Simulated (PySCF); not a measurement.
# methylamine (CH5N): core binding energies at several levels of theory, part 2 of 2

PySCF 2.14.0. Atoms count from 0. Earlier steps stand in the parts before.

## (10) Core-electron binding energies: CAM-B3LYP, X2C

The job: settings as JSON, then the geometry in Å.

```
{"job": {"kind": "xps", "xc": "CAM-B3LYP"}, "charge": 0, "multiplicity": 1}
C     -0.584976     0.021548    -0.019822
N      0.822106     0.096016     0.306194
H     -1.127983    -0.502488     0.783193
H     -0.842753    -0.487565    -0.973098
H     -1.009772     1.036977    -0.070119
H      1.229404    -0.835767     0.343122
H      1.330176     0.596873    -0.419535
```

Method: delta-SCF UKS CAM-B3LYP, pcX-2 on the ionised atom, pcseg-1 elsewhere, spin-free X2C.

Log:

```text
ground state, core basis on atom 0 (C), 84 functions
  cycle   1  E = -95.83043386  |g| = 2.82e-01
  cycle   2  E = -95.83439373  |g| = 2.63e-01
  cycle   3  E = -95.84872486  |g| = 2.92e-02
  cycle   4  E = -95.84889358  |g| = 7.00e-03
  cycle   5  E = -95.84890306  |g| = 2.91e-03
  cycle   6  E = -95.84890431  |g| = 3.10e-04
  E(ground) = -95.84891465 Eh
hole in C 1s of atom 0
  cycle   1  E = -84.59833324  |g| = 1.50e+00
  cycle   2  E = -84.51603646  |g| = 1.37e+00
  cycle   3  E = -85.11819946  |g| = 2.01e-01
  cycle   4  E = -85.13222106  |g| = 5.70e-02
  cycle   5  E = -85.13350794  |g| = 1.14e-02
  cycle   6  E = -85.13358462  |g| = 2.94e-03
  cycle   7  E = -85.13359977  |g| = 1.07e-03
  cycle   8  E = -85.13360210  |g| = 1.70e-04
  E(ion) = -85.13361608 Eh   <S^2> = 0.7610   hole on atom = 1.000   binding energy = 291.578 eV
ground state, core basis on atom 1 (N), 84 functions
  cycle   1  E = -95.86196994  |g| = 5.69e-02
  cycle   2  E = -95.86205053  |g| = 7.53e-03
  cycle   3  E = -95.86205376  |g| = 7.13e-03
  cycle   4  E = -95.86206329  |g| = 6.99e-04
  cycle   5  E = -95.86206334  |g| = 3.06e-04
  E(ground) = -95.86205212 Eh
hole in N 1s of atom 1
  cycle   1  E = -80.30627297  |g| = 1.86e+00
  cycle   2  E = -80.21327366  |g| = 1.67e+00
  cycle   3  E = -80.96003086  |g| = 2.15e-01
  cycle   4  E = -80.97383802  |g| = 2.79e-02
  cycle   5  E = -80.97414338  |g| = 9.26e-03
  cycle   6  E = -80.97419293  |g| = 2.42e-03
  cycle   7  E = -80.97419995  |g| = 7.69e-04
  cycle   8  E = -80.97420065  |g| = 1.36e-04
  E(ion) = -80.97418620 Eh   <S^2> = 0.7589   hole on atom = 1.000   binding energy = 405.119 eV
```

Wall time 3.4 s (1 thread of Intel Xeon Platinum 8488C, shared host); peak memory 0.36 GiB.

Binding energies by hole, beside the orbital energy of the ground state; the difference holds orbital relaxation and, for a density functional, its self-interaction error:

| hole | stands for | environment | ΔSCF (eV) | −ε (eV) | ⟨S²⟩ | measured (eV) |
| --- | --- | --- | --- | --- | --- | --- |
| C1s on C0 | C0 | methyl carbon bonded to N | 291.58 | 279.3 | 0.761 | – |
| N1s on N1 | N1 | amine nitrogen | 405.12 | 391.1 | 0.759 | 405.10 |

Measured: gas; Qian, Crumlin, Prendergast, Phys. Chem. Chem. Phys. 2022, 24, 2243.

## (11) X-ray photoelectron lines: SCAN, X2C

The job, as its differences from that of step 10:

```diff
@@ -1,2 +1,2 @@
-{"job": {"kind": "xps", "xc": "CAM-B3LYP"}, "charge": 0, "multiplicity": 1}
+{"job": {"kind": "xps", "basis": "pcX-1"}, "charge": 0, "multiplicity": 1}
 C     -0.584976     0.021548    -0.019822
```

With the program's defaults for keys left out, this is: delta-SCF UKS SCAN, pcX-1 on the ionised atom, pcseg-1 elsewhere, spin-free X2C.

Log:

```text
ground state, core basis on atom 0 (C), 63 functions
  cycle   1  E = -95.78840980  |g| = 4.05e-01
  cycle   2  E = -95.75269680  |g| = 5.62e-01
  cycle   3  E = -95.82697125  |g| = 3.68e-02
  cycle   4  E = -95.82721623  |g| = 1.52e-02
  cycle   5  E = -95.82725981  |g| = 5.75e-03
  cycle   6  E = -95.82726828  |g| = 3.11e-04
  E(ground) = -95.83047406 Eh
hole in C 1s of atom 0
  cycle   1  E = -84.57444591  |g| = 1.49e+00
  cycle   2  E = -84.05777264  |g| = 1.71e+00
  cycle   3  E = -85.07337198  |g| = 3.22e-01
  cycle   4  E = -85.10666560  |g| = 1.14e-01
  cycle   5  E = -85.11175598  |g| = 3.84e-02
  cycle   6  E = -85.11242623  |g| = 5.26e-03
  cycle   7  E = -85.11245116  |g| = 2.14e-03
  cycle   8  E = -85.11245858  |g| = 7.75e-04
  cycle   9  E = -85.11245948  |g| = 1.25e-04
  E(ion) = -85.11525153 Eh   <S^2> = 0.7700   hole on atom = 1.000   binding energy = 291.576 eV
ground state, core basis on atom 1 (N), 63 functions
  cycle   1  E = -95.82578637  |g| = 4.38e-02
  cycle   2  E = -95.82548136  |g| = 5.46e-02
  cycle   3  E = -95.82618298  |g| = 3.97e-03
  cycle   4  E = -95.82618287  |g| = 3.34e-03
  cycle   5  E = -95.82618515  |g| = 1.89e-04
  E(ground) = -95.82843819 Eh
hole in N 1s of atom 1
  cycle   1  E = -80.27633296  |g| = 1.84e+00
  cycle   2  E = -79.82932958  |g| = 1.92e+00
  cycle   3  E = -80.90356751  |g| = 3.48e-01
  cycle   4  E = -80.93924370  |g| = 4.51e-02
  cycle   5  E = -80.93984853  |g| = 2.60e-02
  cycle   6  E = -80.94017793  |g| = 5.52e-03
  cycle   7  E = -80.94019400  |g| = 1.02e-03
  cycle   8  E = -80.94019469  |g| = 3.98e-04
  E(ion) = -80.94198683 Eh   <S^2> = 0.7641   hole on atom = 1.000   binding energy = 405.081 eV
```

Wall time 2.4 s (1 thread of Intel Xeon Platinum 8488C, shared host); peak memory 0.36 GiB.

The holes in one table. −ε is the ground-state orbital energy:

| hole | stands for | environment | ΔSCF (eV) | −ε (eV) | ⟨S²⟩ | measured (eV) |
| --- | --- | --- | --- | --- | --- | --- |
| C1s on C0 | C0 | methyl carbon bonded to N | 291.58 | 273.8 | 0.770 | – |
| N1s on N1 | N1 | amine nitrogen | 405.08 | 385.0 | 0.764 | 405.10 |

Measured: gas; Qian, Crumlin, Prendergast, Phys. Chem. Chem. Phys. 2022, 24, 2243.

## (12) Core holes by ΔSCF: SCAN, X2C

The job, as its differences from that of step 11:

```diff
@@ -1,2 +1,2 @@
-{"job": {"kind": "xps", "basis": "pcX-1"}, "charge": 0, "multiplicity": 1}
+{"job": {"kind": "xps", "basis": "cc-pCVTZ"}, "charge": 0, "multiplicity": 1}
 C     -0.584976     0.021548    -0.019822
```

Method: delta-SCF UKS SCAN, cc-pCVTZ on the ionised atom, pcseg-1 elsewhere, spin-free X2C.

Log:

```text
ground state, core basis on atom 0 (C), 82 functions
  cycle   1  E = -95.80623967  |g| = 4.19e-01
  cycle   2  E = -95.76540541  |g| = 5.88e-01
  cycle   3  E = -95.84747369  |g| = 3.89e-02
  cycle   4  E = -95.84774835  |g| = 1.72e-02
  cycle   5  E = -95.84780590  |g| = 6.40e-03
  cycle   6  E = -95.84781506  |g| = 4.30e-04
  E(ground) = -95.85103179 Eh
hole in C 1s of atom 0
  cycle   1  E = -84.59269793  |g| = 1.49e+00
  cycle   2  E = -84.05546615  |g| = 1.73e+00
  cycle   3  E = -85.09344715  |g| = 3.19e-01
  cycle   4  E = -85.12576137  |g| = 1.24e-01
  cycle   5  E = -85.13185973  |g| = 3.65e-02
  cycle   6  E = -85.13245818  |g| = 6.23e-03
  cycle   7  E = -85.13249063  |g| = 2.51e-03
  cycle   8  E = -85.13249942  |g| = 1.08e-03
  cycle   9  E = -85.13250148  |g| = 1.76e-04
  E(ion) = -85.13523159 Eh   <S^2> = 0.7709   hole on atom = 1.000   binding energy = 291.592 eV
ground state, core basis on atom 1 (N), 82 functions
  cycle   1  E = -95.85805174  |g| = 2.18e-02
  cycle   2  E = -95.85802630  |g| = 2.20e-02
  cycle   3  E = -95.85812434  |g| = 5.31e-03
  cycle   4  E = -95.85813027  |g| = 1.41e-03
  cycle   5  E = -95.85813036  |g| = 4.66e-04
  E(ground) = -95.86062796 Eh
hole in N 1s of atom 1
  cycle   1  E = -80.29847318  |g| = 1.84e+00
  cycle   2  E = -79.83186120  |g| = 1.95e+00
  cycle   3  E = -80.93271562  |g| = 3.41e-01
  cycle   4  E = -80.96736206  |g| = 4.95e-02
  cycle   5  E = -80.96815690  |g| = 2.51e-02
  cycle   6  E = -80.96846380  |g| = 5.91e-03
  cycle   7  E = -80.96848277  |g| = 1.30e-03
  cycle   8  E = -80.96848382  |g| = 4.86e-04
  E(ion) = -80.97034019 Eh   <S^2> = 0.7647   hole on atom = 1.000   binding energy = 405.185 eV
```

Wall time 3.2 s (1 thread of Intel Xeon Platinum 8488C, shared host); peak memory 0.36 GiB.

Binding energies by hole, beside the orbital energy of the ground state; the difference holds orbital relaxation and, for a density functional, its self-interaction error:

| hole | stands for | environment | ΔSCF (eV) | −ε (eV) | ⟨S²⟩ | measured (eV) |
| --- | --- | --- | --- | --- | --- | --- |
| C1s on C0 | C0 | methyl carbon bonded to N | 291.59 | 273.9 | 0.771 | – |
| N1s on N1 | N1 | amine nitrogen | 405.19 | 385.2 | 0.765 | 405.10 |

Measured: gas; Qian, Crumlin, Prendergast, Phys. Chem. Chem. Phys. 2022, 24, 2243.

## (13) Core-electron binding energies: SCAN, X2C

The job, as its differences from that of step 12:

```diff
@@ -1,2 +1,2 @@
-{"job": {"kind": "xps", "basis": "cc-pCVTZ"}, "charge": 0, "multiplicity": 1}
+{"job": {"kind": "xps", "basis": "def2-TZVP"}, "charge": 0, "multiplicity": 1}
 C     -0.584976     0.021548    -0.019822
```

Level: delta-SCF UKS SCAN, def2-TZVP on the ionised atom, pcseg-1 elsewhere, spin-free X2C.

Log:

```text
ground state, core basis on atom 0 (C), 70 functions
  cycle   1  E = -95.80558663  |g| = 4.16e-01
  cycle   2  E = -95.76254398  |g| = 5.95e-01
  cycle   3  E = -95.84694158  |g| = 3.89e-02
  cycle   4  E = -95.84722774  |g| = 1.70e-02
  cycle   5  E = -95.84728639  |g| = 5.94e-03
  cycle   6  E = -95.84729465  |g| = 3.88e-04
  E(ground) = -95.85085212 Eh
hole in C 1s of atom 0
  cycle   1  E = -84.59340833  |g| = 1.46e+00
  cycle   2  E = -84.10954540  |g| = 1.57e+00
  cycle   3  E = -85.06635886  |g| = 3.57e-01
  cycle   4  E = -85.11267846  |g| = 1.19e-01
  cycle   5  E = -85.11863924  |g| = 2.86e-02
  cycle   6  E = -85.11904532  |g| = 6.03e-03
  cycle   7  E = -85.11907836  |g| = 2.31e-03
  cycle   8  E = -85.11908668  |g| = 8.07e-04
  cycle   9  E = -85.11908750  |g| = 1.96e-04
  E(ion) = -85.12192152 Eh   <S^2> = 0.7691   hole on atom = 1.000   binding energy = 291.949 eV
ground state, core basis on atom 1 (N), 70 functions
  cycle   1  E = -95.85856329  |g| = 2.45e-02
  cycle   2  E = -95.85850625  |g| = 2.76e-02
  cycle   3  E = -95.85866330  |g| = 5.44e-03
  cycle   4  E = -95.85866786  |g| = 1.72e-03
  cycle   5  E = -95.85866942  |g| = 4.31e-04
  E(ground) = -95.86163231 Eh
hole in N 1s of atom 1
  cycle   1  E = -80.29666932  |g| = 1.79e+00
  cycle   2  E = -79.86952128  |g| = 1.76e+00
  cycle   3  E = -80.89898007  |g| = 3.92e-01
  cycle   4  E = -80.95036436  |g| = 4.46e-02
  cycle   5  E = -80.95109568  |g| = 2.20e-02
  cycle   6  E = -80.95133718  |g| = 4.79e-03
  cycle   7  E = -80.95135106  |g| = 1.21e-03
  cycle   8  E = -80.95135201  |g| = 4.31e-04
  E(ion) = -80.95319755 Eh   <S^2> = 0.7635   hole on atom = 1.000   binding energy = 405.679 eV
```

It took 2.9 s on 1 thread of Intel Xeon Platinum 8488C, shared host; peak memory 0.36 GiB.

Binding energies by hole, beside the orbital energy of the ground state; the difference holds orbital relaxation and, for a density functional, its self-interaction error:

| hole | stands for | environment | ΔSCF (eV) | −ε (eV) | ⟨S²⟩ | measured (eV) |
| --- | --- | --- | --- | --- | --- | --- |
| C1s on C0 | C0 | methyl carbon bonded to N | 291.95 | 273.9 | 0.769 | – |
| N1s on N1 | N1 | amine nitrogen | 405.68 | 385.3 | 0.764 | 405.10 |

Measured: gas; Qian, Crumlin, Prendergast, Phys. Chem. Chem. Phys. 2022, 24, 2243.

## (14) X-ray photoelectron lines: SCAN, X2C

The job, as its differences from that of step 13:

```diff
@@ -1,2 +1,2 @@
-{"job": {"kind": "xps", "basis": "def2-TZVP"}, "charge": 0, "multiplicity": 1}
+{"job": {"kind": "xps", "basis": "unc-def2-TZVP"}, "charge": 0, "multiplicity": 1}
 C     -0.584976     0.021548    -0.019822
```

Method: delta-SCF UKS SCAN, unc-def2-TZVP on the ionised atom, pcseg-1 elsewhere, spin-free X2C.

Log:

```text
ground state, core basis on atom 0 (C), 85 functions
  cycle   1  E = -95.80770848  |g| = 4.21e-01
  cycle   2  E = -95.76435770  |g| = 5.97e-01
  cycle   3  E = -95.84937376  |g| = 4.11e-02
  cycle   4  E = -95.84967432  |g| = 1.87e-02
  cycle   5  E = -95.84974430  |g| = 6.59e-03
  cycle   6  E = -95.84975296  |g| = 4.55e-04
  E(ground) = -95.85305510 Eh
hole in C 1s of atom 0
  cycle   1  E = -84.59321704  |g| = 1.50e+00
  cycle   2  E = -84.05415105  |g| = 1.74e+00
  cycle   3  E = -85.09717729  |g| = 3.23e-01
  cycle   4  E = -85.12881773  |g| = 1.25e-01
  cycle   5  E = -85.13460903  |g| = 4.39e-02
  cycle   6  E = -85.13543083  |g| = 6.47e-03
  cycle   7  E = -85.13546567  |g| = 2.69e-03
  cycle   8  E = -85.13547393  |g| = 1.24e-03
  cycle   9  E = -85.13547638  |g| = 2.05e-04
  E(ion) = -85.13819678 Eh   <S^2> = 0.7708   hole on atom = 1.000   binding energy = 291.566 eV
ground state, core basis on atom 1 (N), 85 functions
  cycle   1  E = -95.86230260  |g| = 1.47e-01
  cycle   2  E = -95.86224920  |g| = 2.72e-02
  cycle   3  E = -95.86210600  |g| = 3.82e-02
  cycle   4  E = -95.86240163  |g| = 2.31e-03
  cycle   5  E = -95.86240311  |g| = 5.55e-04
  cycle   6  E = -95.86240281  |g| = 4.20e-05
  E(ground) = -95.86506250 Eh
hole in N 1s of atom 1
  cycle   1  E = -80.29782394  |g| = 1.85e+00
  cycle   2  E = -79.82605947  |g| = 1.96e+00
  cycle   3  E = -80.93961151  |g| = 3.44e-01
  cycle   4  E = -80.97293469  |g| = 4.96e-02
  cycle   5  E = -80.97357343  |g| = 2.94e-02
  cycle   6  E = -80.97398557  |g| = 6.63e-03
  cycle   7  E = -80.97400828  |g| = 1.38e-03
  cycle   8  E = -80.97400955  |g| = 5.01e-04
  cycle   9  E = -80.97400962  |g| = 9.71e-05
  E(ion) = -80.97559896 Eh   <S^2> = 0.7649   hole on atom = 1.000   binding energy = 405.163 eV
```

Wall time 3.3 s (1 thread of Intel Xeon Platinum 8488C, shared host); peak memory 0.36 GiB.

Binding energies by hole, beside the orbital energy of the ground state; the difference holds orbital relaxation and, for a density functional, its self-interaction error:

| hole | stands for | environment | ΔSCF (eV) | −ε (eV) | ⟨S²⟩ | measured (eV) |
| --- | --- | --- | --- | --- | --- | --- |
| C1s on C0 | C0 | methyl carbon bonded to N | 291.57 | 274.0 | 0.771 | – |
| N1s on N1 | N1 | amine nitrogen | 405.16 | 385.4 | 0.765 | 405.10 |

Measured: gas; Qian, Crumlin, Prendergast, Phys. Chem. Chem. Phys. 2022, 24, 2243.

## (15) X-ray photoelectron lines: SCAN, non-relativistic

The job, as its differences from that of step 14:

```diff
@@ -1,2 +1,2 @@
-{"job": {"kind": "xps", "basis": "unc-def2-TZVP"}, "charge": 0, "multiplicity": 1}
+{"job": {"kind": "xps", "x2c": false}, "charge": 0, "multiplicity": 1}
 C     -0.584976     0.021548    -0.019822
```

With the program's defaults for keys left out, this is: delta-SCF UKS SCAN, pcX-2 on the ionised atom, pcseg-1 elsewhere, non-relativistic.

Log:

```text
ground state, core basis on atom 0 (C), 84 functions
  cycle   1  E = -95.76434036  |g| = 4.17e-01
  cycle   2  E = -95.72324638  |g| = 5.86e-01
  cycle   3  E = -95.80495399  |g| = 4.08e-02
  cycle   4  E = -95.80524744  |g| = 1.84e-02
  cycle   5  E = -95.80531318  |g| = 6.64e-03
  cycle   6  E = -95.80532278  |g| = 4.23e-04
  E(ground) = -95.80851432 Eh
hole in C 1s of atom 0
  cycle   1  E = -84.55341526  |g| = 1.49e+00
  cycle   2  E = -84.01575263  |g| = 1.74e+00
  cycle   3  E = -85.05743698  |g| = 3.15e-01
  cycle   4  E = -85.08845655  |g| = 1.22e-01
  cycle   5  E = -85.09420952  |g| = 3.82e-02
  cycle   6  E = -85.09483808  |g| = 6.52e-03
  cycle   7  E = -85.09487221  |g| = 2.55e-03
  cycle   8  E = -85.09487939  |g| = 1.20e-03
  cycle   9  E = -85.09488220  |g| = 1.88e-04
  E(ion) = -85.09763784 Eh   <S^2> = 0.7708   hole on atom = 1.000   binding energy = 291.458 eV
ground state, core basis on atom 1 (N), 84 functions
  cycle   1  E = -95.81760846  |g| = 5.07e-02
  cycle   2  E = -95.81751683  |g| = 3.28e-02
  cycle   3  E = -95.81763804  |g| = 2.18e-02
  cycle   4  E = -95.81773122  |g| = 2.16e-03
  cycle   5  E = -95.81773248  |g| = 4.98e-04
  E(ground) = -95.82024722 Eh
hole in N 1s of atom 1
  cycle   1  E = -80.26098240  |g| = 1.85e+00
  cycle   2  E = -79.79100364  |g| = 1.96e+00
  cycle   3  E = -80.90389042  |g| = 3.33e-01
  cycle   4  E = -80.93593379  |g| = 4.70e-02
  cycle   5  E = -80.93658954  |g| = 2.59e-02
  cycle   6  E = -80.93691529  |g| = 5.87e-03
  cycle   7  E = -80.93693319  |g| = 1.31e-03
  cycle   8  E = -80.93693486  |g| = 4.65e-04
  E(ion) = -80.93861135 Eh   <S^2> = 0.7647   hole on atom = 1.000   binding energy = 404.950 eV
```

Run time: 3 s. Hardware: 1 thread of Intel Xeon Platinum 8488C, shared host; peak memory 0.36 GiB.

The holes in one table. −ε is the ground-state orbital energy:

| hole | stands for | environment | ΔSCF (eV) | −ε (eV) | ⟨S²⟩ | measured (eV) |
| --- | --- | --- | --- | --- | --- | --- |
| C1s on C0 | C0 | methyl carbon bonded to N | 291.46 | 273.9 | 0.771 | – |
| N1s on N1 | N1 | amine nitrogen | 404.95 | 385.2 | 0.765 | 405.10 |

Measured: gas; Qian, Crumlin, Prendergast, Phys. Chem. Chem. Phys. 2022, 24, 2243.

## (16) Results

This closing draws on all 2 parts.

| quantity | value |
| --- | --- |
| point group | Cs |
| rotational constants (main isotopes) | 102.97, 23.05, 22.15 GHz |
| C1s binding energies, SCAN/pcX-2 | C0 291.56 eV |
| N1s binding energies, SCAN/pcX-2 | N1 405.16 eV |
| C1s binding energies, r2SCAN/pcX-2 | C0 291.50 eV |
| N1s binding energies, r2SCAN/pcX-2 | N1 405.15 eV |
| C1s binding energies, B3LYP/pcX-2 | C0 291.67 eV |
| N1s binding energies, B3LYP/pcX-2 | N1 405.16 eV |
| C1s binding energies, PBE0/pcX-2 | C0 291.07 eV |
| N1s binding energies, PBE0/pcX-2 | N1 404.65 eV |
| C1s binding energies, PBE/pcX-2 | C0 290.69 eV |
| N1s binding energies, PBE/pcX-2 | N1 404.34 eV |
| C1s binding energies, TPSS/pcX-2 | C0 291.52 eV |
| N1s binding energies, TPSS/pcX-2 | N1 405.09 eV |
| C1s binding energies, HF/pcX-2 | C0 291.46 eV |
| N1s binding energies, HF/pcX-2 | N1 404.80 eV |
| C1s binding energies, CAM-B3LYP/pcX-2 | C0 291.58 eV |
| N1s binding energies, CAM-B3LYP/pcX-2 | N1 405.12 eV |
| C1s binding energies, SCAN/pcX-1 | C0 291.58 eV |
| N1s binding energies, SCAN/pcX-1 | N1 405.08 eV |
| C1s binding energies, SCAN/cc-pCVTZ | C0 291.59 eV |
| N1s binding energies, SCAN/cc-pCVTZ | N1 405.19 eV |
| C1s binding energies, SCAN/def2-TZVP | C0 291.95 eV |
| N1s binding energies, SCAN/def2-TZVP | N1 405.68 eV |
| C1s binding energies, SCAN/unc-def2-TZVP | C0 291.57 eV |
| N1s binding energies, SCAN/unc-def2-TZVP | N1 405.16 eV |
| C1s binding energies, SCAN/pcX-2, non-relativistic | C0 291.46 eV |
| N1s binding energies, SCAN/pcX-2, non-relativistic | N1 404.95 eV |

**Reading.** Single values in the summary come from the first run of each kind that ended normally (SCAN/pcX-2), which need not be the best level. Relaxing lowered the energy by 0.036 eV in 2 steps; the close pair that moved most is C0–H3, from 1.090 to 1.111 Å. No frequency check was run at this level, so the end point may be a saddle. At SCAN/pcX-2 the measured binding energy compared here is missed by +0.06 eV. At r2SCAN/pcX-2 the measured binding energy compared here is missed by +0.05 eV. At B3LYP/pcX-2 the measured binding energy compared here is missed by +0.06 eV. At CAM-B3LYP/pcX-2 the measured binding energy compared here is missed by +0.02 eV. At SCAN/pcX-1 the measured binding energy compared here is missed by -0.02 eV. At SCAN/unc-def2-TZVP the measured binding energy compared here is missed by +0.06 eV. At SCAN/pcX-2, non-relativistic the measured binding energy compared here is missed by -0.15 eV.
